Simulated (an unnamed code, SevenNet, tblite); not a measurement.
Zinc-blende AlP, enthalpy of formation

Reference value: -0.852 ± 0.01 eV/atom (measured, 298 K, copied from a table, unchecked, not corrected to a static lattice; as tabulated in Wang et al. (2021), doi:10.1038/s41598-021-94550-5).

Q: What do GFN1-xTB, GFN2-xTB, SevenNet-0, SevenNet-l3i5, LDA, PBE, PBEsol, PBE-D3(BJ), PBE-D4, rVV10, HSE06, PBE0 give, and how far is each from the reference?

A: 
| level (code) | value (eV/atom) | difference (eV/atom) |
|---|---|---|
| GFN1-xTB (tblite) | -1.169 ± 0.08 | -0.317 |
| GFN2-xTB (tblite) | -0.751 ± 0.04 | +0.101 |
| SevenNet-0 | -0.653 | +0.199 |
| SevenNet-l3i5 | -0.645 | +0.207 |
| LDA (unnamed code) | -0.603 | +0.249 |
| PBE (unnamed code) | -0.633 | +0.219 |
| PBEsol (unnamed code) | -0.575 | +0.277 |
| PBE-D3(BJ) (unnamed code) | -0.583 | +0.269 |
| PBE-D4 (unnamed code) | -0.587 | +0.265 |
| rVV10 (unnamed code) | -0.682 | +0.170 |
| HSE06 (unnamed code) | -0.733 | +0.119 |
| PBE0 (unnamed code) | -0.750 | +0.102 |

These differences don't rank the levels. The calculations form AlP from black P, while tables mostly take white P, which lies higher in energy. Formation from black P releases less heat, so against a white-P reference part of each positive difference comes from the choice of phase and not from the level.

The reference isn't brought to a static lattice, while the calculations are for one, so the differences are not the levels' errors alone.  A ± on a computed value is a rough bar: the spread of its extrapolation, a floor set from checks against published values, or a statistical error. GFN1-xTB, GFN2-xTB: the method was fitted mainly to molecules. GFN1-xTB, GFN2-xTB: the run uses a supercell at the zone centre in place of a k mesh. GFN1-xTB, GFN2-xTB, SevenNet-0, SevenNet-l3i5, LDA, PBE, PBEsol, PBE-D3(BJ), PBE-D4, rVV10, HSE06, PBE0: phosphorus is taken as black P, while thermochemical tables mostly take white P. HSE06, PBE0: exact exchange on metals is sensitive to the k mesh and can open a false gap. Values are at the level's own relaxed cell; PBE0 at the PBEsol cell and PBE-D4 at the PBE-D3(BJ) cell. The unnamed code's density-functional and Hartree–Fock values are scalar-relativistic unless marked +SOC, with PAW data made under PBE.

Machine-learned potentials (SevenNet-0, SevenNet-l3i5) are trained on DFT data: a solid inside that data is no test of them.

Differences are worked out from the printed values.

The unnamed code is a first-principles code.
